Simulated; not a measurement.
**CH5FNPS: reading failed and doubtful runs**

3 inputs were typed for CH5FNPS. Each is run as it stands; the log then has to tell whether the result can be used.

Program: an electronic-structure code, Gaussian basis. Level of theory: the settings change from run to run. These are calculated values, not measurements.

**1. The geometry**

The geometry comes from an earlier relaxation with PBE0-D4 in a triple-zeta def2 set; it is a stationary point, not always the lowest conformer.

SMILES `FC(S)NP`, 10 atoms, charge 0, spin multiplicity 1.

Atoms are counted from 1 here; the program's logs count them from 0.

Bond lengths: F1–C2 1.394 Å, C2–S3 1.813 Å, C2–N4 1.398 Å, C2–H6 1.092 Å, S3–H7 1.342 Å, N4–P5 1.711 Å, N4–H8 1.010 Å, P5–H9 1.419 Å, P5–H10 1.425 Å. Angles: F1–C2–S3 108.8°, F1–C2–N4 112.8°, F1–C2–H6 105.9°, S3–C2–N4 108.2°, S3–C2–H6 111.3°, N4–C2–H6 109.9°, C2–S3–H7 95.3°, C2–N4–P5 119.3°, C2–N4–H8 113.9°, P5–N4–H8 120.7°, N4–P5–H9 98.1°, N4–P5–H10 101.9°, H9–P5–H10 93.3°.

Coordinates:

```
F    -0.6514   -0.2273    1.6791
C    -0.7222    0.2301    0.3639
S    -1.1398    1.9944    0.3821
N     0.4814    0.0724   -0.3303
P     0.8369   -1.4355   -1.0571
H    -1.5070   -0.3585   -0.1147
H    -2.0584    1.8953    1.3557
H     1.2237    0.6758   -0.0056
H     1.7389   -0.9718   -2.0491
H     1.8809   -1.9261   -0.2207
```

**2. Try 1**

Input file in.yaml:

```yaml
crystal:
  periodic: [false, false, false]
  atoms:
    - {symbol: F, position_ang: [-0.651357, -0.227285, 1.679083]}
    - {symbol: C, position_ang: [-0.722176, 0.230085, 0.363934]}
    - {symbol: S, position_ang: [-1.139761, 1.994407, 0.382077]}
    - {symbol: N, position_ang: [0.481445, 0.072379, -0.330343]}
    - {symbol: P, position_ang: [0.836942, -1.435463, -1.057114]}
    - {symbol: H, position_ang: [-1.506971, -0.358483, -0.114728]}
    - {symbol: H, position_ang: [-2.058449, 1.895251, 1.355650]}
    - {symbol: H, position_ang: [1.223663, 0.675808, -0.005589]}
    - {symbol: H, position_ang: [1.738855, -0.971773, -2.049128]}
    - {symbol: H, position_ang: [1.880909, -1.926124, -0.220744]}
basis:
  gaussian: {orbitals: aug-pcseg-2}
hamiltonian: {xc: {name: HF}}
correlation: {method: mp2, frozen_orbitals: {F: 0}}
output: {forces: true}
```

Run with:

```bash
$ dft run in.yaml --threads 4 --pin off --events-out ev --progress --plain --max-ram 10444MiB
```

Output:

```text
Functional definition: HF
  name "HF"
  cite "Fock, Z. Phys. 61, 126 (1930) doi:10.1007/BF01340294"
  parent pbe
  exchange = exact_x
  correlation = 0
Error: "frozen_orbitals" has no count for C
```

Run time: 0.05 s. Hardware: 4 threads of Arm Neoverse V1, shared host.

**Diagnosis.** The program refused the input. Frozen orbitals are typed for one element alone, and the program wants a count for each. Fix: leave frozen_orbitals out, or give every element a count that its core really has.

**3. Try 2**

Input file in.yaml:

```yaml
crystal:
  periodic: [false, false, false]
  atoms:
    - {symbol: F, position_ang: [-0.656259, -0.113914, 1.604622]}
    - {symbol: C, position_ang: [-0.735630, 0.340386, 0.402009]}
    - {symbol: S, position_ang: [-0.990198, 1.974661, 0.395520]}
    - {symbol: N, position_ang: [0.625219, 0.149696, -0.363404]}
    - {symbol: P, position_ang: [0.817036, -1.493872, -1.061174]}
    - {symbol: H, position_ang: [-1.552215, -0.301952, -0.126286]}
    - {symbol: H, position_ang: [-2.099927, 1.927343, 1.275969]}
    - {symbol: H, position_ang: [1.216790, 0.605024, -0.187959]}
    - {symbol: H, position_ang: [1.842855, -0.960774, -2.106559]}
    - {symbol: H, position_ang: [1.956202, -2.042805, -0.189818]}
basis:
  gaussian: {orbitals: pcseg-2}
hamiltonian: {xc: {name: wPBEh}}
relax: {f_tol: 0.0001, max_steps: 2}
```

The command is unchanged.

Output:

```text
Functional definition: wPBEh
  name "wPBEh"
  cite "Heyd, Scuseria & Ernzerhof, J. Chem. Phys. 118, 8207 (2003) doi:10.1063/1.1564060"
  cite "Krukau, Vydrov, Izmaylov & Scuseria, J. Chem. Phys. 125, 224106 (2006) doi:10.1063/1.2404663"
  cite "Heyd & Scuseria, J. Chem. Phys. 120, 7274 (2004) doi:10.1063/1.1668634"
  cite "Ernzerhof & Perdew, J. Chem. Phys. 109, 3313 (1998) doi:10.1063/1.476928"
  cite "Perdew, Burke & Ernzerhof, Phys. Rev. Lett. 77, 3865 (1996) doi:10.1103/PhysRevLett.77.3865"
  parent pbe
  parameter a = 0.25
  parameter omega = 0.11/bohr
  exchange = wpbe_x - a*pbe_x_sr(omega) + a*exact_x_sr(omega)
  correlation = pbe_c
1297 factors; their error is unknown
114 factors; integrals over basis functions are off by at most 2.0e-7 eV
mean field evaluation 1: about -25428.8552 eV, gradient 6.6e1 eV
mean field evaluation 2: about -25394.6809 eV, gradient 1.2e2 eV
mean field evaluation 4: about -25437.0437 eV, gradient 9.9e0 eV
mean field evaluation 8: about -25437.2790 eV, gradient 3.7e-1 eV
mean field evaluation 16: about -25437.2792 eV, gradient 8.4e-5 eV
mean field -25437.27920359 eV, -934.8027687249 hartree, gradient 8.2e-6 eV, S^2 0.000000; 0 other end points of the search recorded, 0 dependent functions left out
the calculation of the forces begins
reference -25437.27925322 eV, -934.8027705488 hartree; 29, 29 occupied and 199, 199 virtual orbitals, 1297 factors
relax step   1: F+E_penalty+E_count = -25437.27920359 eV  Δ(F+E_penalty+E_count) = +0.000e0 eV  max|allowed force component| = 2.286e1 eV/Å  Δτ_max = 0.0000 Å  (32 SCF iters, accepted)
these checks for a lower state are left out or cut short: starts, cluster_reference, orbital_swaps, neighbouring_geometries, increment
1297 factors; their error is unknown
114 factors; integrals over basis functions are off by at most 2.0e-7 eV
mean field -25440.62735954 eV, -934.9258111865 hartree, gradient 9.0e-6 eV, S^2 0.000000; 0 other end points of the search recorded, 0 dependent functions left out
the calculation of the forces begins
reference -25440.62740804 eV, -934.9258129687 hartree; 29, 29 occupied and 199, 199 virtual orbitals, 1297 factors
relax step   2: F+E_penalty+E_count = -25440.62735954 eV  Δ(F+E_penalty+E_count) = -3.348e0 eV  max|allowed force component| = 3.242e0 eV/Å  Δτ_max = 0.1797 Å  (38 SCF iters, accepted)
Error: geometry relaxation did not converge after 2 steps: max|allowed force component| = 3.24e0 eV/Å (threshold 1.0e-4). Raise `relax.max_steps` over both its present limit and 2, loosen `relax.f_tol`, or start from a geometry closer to equilibrium. Where this run's directory can be resumed (`checkpoint.write`), a resume goes on for up to `relax.max_steps` more
```

Wall time 9.5 s (4 threads of Arm Neoverse V1, shared host); peak memory 0.66 GiB.

Diagnosis: The run did not converge. The relaxation is allowed too few steps for its threshold. The start was also shaken off the relaxed geometry, so there is far to go. To mend it, raise relax.max_steps.

**4. Try 3**

Input file in.yaml:

```yaml
crystal:
  periodic: [false, false, false]
  atoms:
    - {symbol: F, position_ang: [-0.651357, -0.227285, 1.679083]}
    - {symbol: C, position_ang: [-0.722176, 0.230085, 0.363934]}
    - {symbol: S, position_ang: [-1.139761, 1.994407, 0.382077]}
    - {symbol: N, position_ang: [0.481445, 0.072379, -0.330343]}
    - {symbol: P, position_ang: [0.836942, -1.435463, -1.057114]}
    - {symbol: H, position_ang: [-1.506971, -0.358483, -0.114728]}
    - {symbol: H, position_ang: [-2.058449, 1.895251, 1.355650]}
    - {symbol: H, position_ang: [1.223663, 0.675808, -0.005589]}
    - {symbol: H, position_ang: [1.738855, -0.971773, -2.049128]}
    - {symbol: H, position_ang: [1.880909, -1.926124, -0.220744]}
basis:
  gaussian: {orbitals: def2-TZVPPP, nuclear_model: gaussian, point_charges: [{charge: -1.00, position_ang: [5.187, 0.097, -0.014]}]}
magnetization: {spin_polarized: true, initial_magnetization: 0}
hamiltonian: {xc: {name: HSE06}, dispersion: d3bj}
output: {forces: true}
```

Same command.

Output:

```text
Error: <dir> can't be read: No such file or directory (os error 2)
```

Wall time 0.05 s (4 threads of Arm Neoverse V1, shared host).

Diagnosis: Nothing was computed: the input was turned down at the start. Its message: «<dir> can't be read: No such file or directory (os error 2)» The basis set isn't in the library under that name. Remedy: name a listed orbital basis.

**5. Summary**

```tsv
try	level	ended	cause	time
1	MP2/aug-pcseg-2	refused	frozen orbitals are typed for one element alone, and the program wants a count for each	0.05 s
2	wPBEh/pcseg-2	not converged	the relaxation is allowed too few steps for its threshold	9.5 s
3	HSE06/def2-TZVPPP	refused	the basis set isn't in the library under that name	0.05 s
```

**Reading.** 2 refused, 1 not converged. A refusal costs next to no computing time.
